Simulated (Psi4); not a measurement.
# SVWN5/def2-TZVPPD run of HNO (nitroxyl)

What is the energy change on altering one bond length of HNO (nitroxyl) at SVWN5/def2-TZVPPD? 

Program for the calculation: Psi4 1.11.

**The experiment to reproduce.**

NIST CCCBDB quotes, for the gas: dipole moment 1.67 D.

How close the calculation comes is told below.

**1. The system as given**

HNO: 3 atoms, total charge 0, spin state singlet. As SMILES, `N=O`. The shape is that of a PBE0-D4/def2-TZVP optimisation.

Bond lengths: N1–O2 1.190 Å, N1–H3 1.063 Å. Angles: O2–N1–H3 108.9°.

**2. Energy and gradient at SVWN5/def2-TZVPPD**

File hno.xyz:

```xyz
3
HNO
N     -0.283700     0.312790    -0.117160
O      0.755300     0.397200     0.456500
H     -0.471600    -0.709980    -0.339350
```

File job.py:

```python
import psi4

psi4.set_memory('2200 MB')
psi4.set_num_threads(1)
psi4.core.set_output_file('hno.out', False)

with open('hno.xyz') as f:
    atoms = ''.join(f.readlines()[2:])
geom = psi4.geometry('0 1\n' + atoms + 'symmetry c1\nno_reorient\nno_com')

options = {'basis': 'def2-TZVPPD', 'puream': True, 'e_convergence': 1e-09, 'd_convergence': 1e-08, 'scf_type': 'pk', 'dft_radial_points': 99, 'dft_spherical_points': 590}
psi4.set_options(options)

e_tot, wfn = psi4.gradient('scf', dft_functional={"name": "SVWN5", "x_functionals": {"LDA_X": {}}, "c_functionals": {"LDA_C_VWN": {}}}, return_wfn=True)
psi4.oeprop(wfn, 'WIBERG_LOWDIN_INDICES', 'MAYER_INDICES', 'LOWDIN_CHARGES', title='SCF')
print('gradient / Eh bohr^-1')
print(e_tot.np.round(6))
print(f'energy = {wfn.energy():.10f} Eh')
```

On the command line:

```console
$ python job.py
```

hno.out:

```text
[...]
  Running in c1 symmetry.
[...]
  Nuclear repulsion =   30.697191710216305
[...]
  Multiplicity = 1
[...]
  Nalpha       = 8
  Nbeta        = 8
[...]
    Number of basis functions: 94
[...]
   @RKS iter   1:  -129.45859330931145   -1.51095e-01   5.08829e-03 ADIIS/DIIS
[...]
   @RKS iter  11:  -129.55342762894679   -7.67386e-13   9.56984e-10 DIIS
[...]
    Orbital Energies [Eh]
    ---------------------
    Doubly Occupied:
       1A    -18.698074     2A    -13.990269     3A     -1.104576
       4A     -0.659447     5A     -0.492084     6A     -0.450367
       7A     -0.412131     8A     -0.202735
[...]
  @RKS Final Energy:  -129.55342762894679
   => Energetics <=
    Nuclear Repulsion Energy =             30.6971917102163054
    One-Electron Energy =                -238.4319038471011254
    Two-Electron Energy =                  92.9063157152465777
    DFT Exchange-Correlation Energy =     -14.7250312073085521
    Empirical Dispersion Energy =           0.0000000000000000
    VV10 Nonlocal Energy =                  0.0000000000000000
    Total Energy =                       -129.5534276289467925
[...]
 Multipole Moments:
 ------------------------------------------------------------------------------------
     Multipole            Electronic (a.u.)      Nuclear  (a.u.)        Total (a.u.)
 ------------------------------------------------------------------------------------
 L = 1.  Multiply by 2.5417464519 to convert [e a0] to [Debye]
 Dipole X            :         -6.9864526            6.7744792           -0.2119734
 Dipole Y            :         -9.3533687            8.8007380           -0.5526307
 Dipole Z            :         -4.8901797            4.7101991           -0.1799806
 Magnitude           :                                                    0.6186489
[...]
  -Total Gradient:
     Atom            X                  Y                   Z
    ------   -----------------  -----------------  -----------------
       1        0.005717861499    -0.008653869229     0.002085001076
       2       -0.008462001240    -0.001545770727    -0.004773005137
       3        0.002745215557     0.010199233465     0.002688539986
[...]
```

On the terminal:

```text
gradient / Eh bohr^-1
[[ 0.005718 -0.008654  0.002085]
 [-0.008462 -0.001546 -0.004773]
 [ 0.002745  0.010199  0.002689]]
energy = -129.5534276289 Eh
```

It took 23 s on 1 thread of Intel Xeon at 2.50GHz (Skylake/Cascade Lake), shared host; peak memory 0.47 GiB.

**3. The distorted shape at the same level**

File hno.py:

```python
import psi4

psi4.set_memory('2200 MB')
psi4.set_num_threads(1)
psi4.set_output_file('run.log', False)

mol = psi4.geometry("""
0 1
N     -0.42958010     1.17097257    -0.09542361
O      1.53384534     1.33048435     0.98863668
H     -0.89119484    -1.34166775    -0.64127856
units au
symmetry c1
""")

options = {'basis': 'def2-TZVPPD', 'puream': True, 'e_convergence': 1e-09, 'd_convergence': 1e-08, 'scf_type': 'pk', 'dft_radial_points': 99, 'dft_spherical_points': 590}
psi4.set_options(options)

e, wfn = psi4.gradient('scf', dft_functional={"name": "SVWN5", "x_functionals": {"LDA_X": {}}, "c_functionals": {"LDA_C_VWN": {}}}, molecule=mol, return_wfn=True)
psi4.oeprop(wfn, 'QUADRUPOLE', 'DIPOLE', 'MAYER_INDICES', title='SCF')
print('gradient / Eh bohr^-1')
print(e.np.round(6))
print(f'energy = {wfn.energy():.10f} Eh')
for k, v in sorted(psi4.core.scalar_variables().items()):
    print(f'{k:45s} {v:18.10f}')
```

On the command line:

```console
$ python hno.py
```

run.log:

```text
[...]
  Running in c1 symmetry.
[...]
  Nuclear repulsion =   29.605711818448846
[...]
  Multiplicity = 1
[...]
  Nalpha       = 8
  Nbeta        = 8
[...]
    Number of basis functions: 94
[...]
   @RKS iter   1:  -129.43479388758968   -2.17885e-01   5.02459e-03 ADIIS/DIIS
[...]
   @RKS iter  10:  -129.53317547960319   -1.28381e-10   9.79685e-09 DIIS
[...]
    Orbital Energies [Eh]
    ---------------------
    Doubly Occupied:
       1A    -18.720197     2A    -14.021535     3A     -1.115463
       4A     -0.623266     5A     -0.479306     6A     -0.460911
       7A     -0.426115     8A     -0.215400
[...]
  @RKS Final Energy:  -129.53317547960319
   => Energetics <=
    Nuclear Repulsion Energy =             29.6057118184488459
    One-Electron Energy =                -236.1739323178773589
    Two-Electron Energy =                  91.6567801131949267
    DFT Exchange-Correlation Energy =     -14.6217350933695922
    Empirical Dispersion Energy =           0.0000000000000000
    VV10 Nonlocal Energy =                  0.0000000000000000
    Total Energy =                       -129.5331754796031873
[...]
  -Total Gradient:
     Atom            X                  Y                   Z
    ------   -----------------  -----------------  -----------------
       1       -0.025402830398     0.050551572578     0.000000000957
       2        0.036162248557    -0.000238335200    -0.000000000372
       3       -0.010761118849    -0.050314911896    -0.000000000585
[...]
 Multipole Moments:
 ------------------------------------------------------------------------------------
     Multipole            Electronic (a.u.)      Nuclear  (a.u.)        Total (a.u.)
 ------------------------------------------------------------------------------------
 L = 1.  Multiply by 2.5417464519 to convert [e a0] to [Debye]
 Dipole X            :          0.8027736           -0.8890788           -0.0863052
 Dipole Y            :          0.9983980           -1.2530263           -0.2546282
 Dipole Z            :          0.0000000            0.0000000            0.0000000
 Magnitude           :                                                    0.2688571
 L = 2.  Multiply by 1.3450342976 to convert [e a0^2] to [Debye ang]
 Quadrupole XX       :        -31.4661174           22.0789345           -9.3871829
 Quadrupole XY       :         -5.5799350            5.9715797            0.3916447
[...]
```

The script printed:

```text
gradient / Eh bohr^-1
[[-0.025403  0.050552  0.      ]
 [ 0.036162 -0.000238 -0.      ]
 [-0.010761 -0.050315 -0.      ]]
energy = -129.5331754796 Eh
CURRENT ENERGY                                   -129.5331754796
CURRENT REFERENCE ENERGY                         -129.5331754796
DD SOLVATION ENERGY                                 0.0000000000
DFT FUNCTIONAL TOTAL ENERGY                      -129.5331754796
DFT TOTAL ENERGY                                 -129.5331754796
DFT VV10 ENERGY                                     0.0000000000
DFT XC ENERGY                                     -14.6217350934
GRID ELECTRONS ALPHA                                8.0000000062
GRID ELECTRONS BETA                                 8.0000000062
GRID ELECTRONS TOTAL                               16.0000000124
NUCLEAR REPULSION ENERGY                           29.6057118184
ONE-ELECTRON ENERGY                              -236.1739323179
PCM POLARIZATION ENERGY                             0.0000000000
PE ENERGY                                           0.0000000000
SCF ITERATION ENERGY                             -129.5331754796
SCF ITERATIONS                                     10.0000000000
SCF TOTAL ENERGY                                 -129.5331754796
TWO-ELECTRON ENERGY                                91.6567801132
XC GRID RADIAL POINTS                              99.0000000000
XC GRID SPHERICAL POINTS                          590.0000000000
XC GRID TOTAL POINTS                           172119.0000000000
```

Run time: 23 s. Hardware: 1 thread of Intel Xeon at 2.50GHz (Skylake/Cascade Lake), shared host; peak memory 0.47 GiB.

**4. Results**

At SVWN5/def2-TZVPPD:

```
                                                         quantity          value
                                        first shape: total energy  -129.55343 Eh
                                       first shape: dipole moment         1.57 D
                                         first shape: HOMO energy       -5.52 eV
                                         first shape: LUMO energy       -4.55 eV
                                       first shape: HOMO–LUMO gap        0.96 eV
                            first shape: largest force on an atom     0.560 eV/Å
                                    distorted shape: total energy  -129.53318 Eh
                                   distorted shape: dipole moment         0.68 D
                                     distorted shape: HOMO energy       -5.86 eV
                                     distorted shape: LUMO energy       -4.74 eV
                                   distorted shape: HOMO–LUMO gap        1.12 eV
                        distorted shape: largest force on an atom     2.909 eV/Å
energy change with the N1–H3 bond stretched from 1.063 to 1.382 Å       0.551 eV
```

What this shows: With the N1–H3 bond stretched from 1.063 to 1.382 Å the energy rises by 0.55 eV (12.7 kcal/mol). The first shape isn't relaxed at this level, so the change isn't measured from a minimum. The largest force (first shape) is 0.56 eV/Å: the shape isn't a stationary point for this species at this level. Experiment gives 1.67 D for the dipole moment (NIST CCCBDB), so the computed value is 0.10 D (6 %) too low.
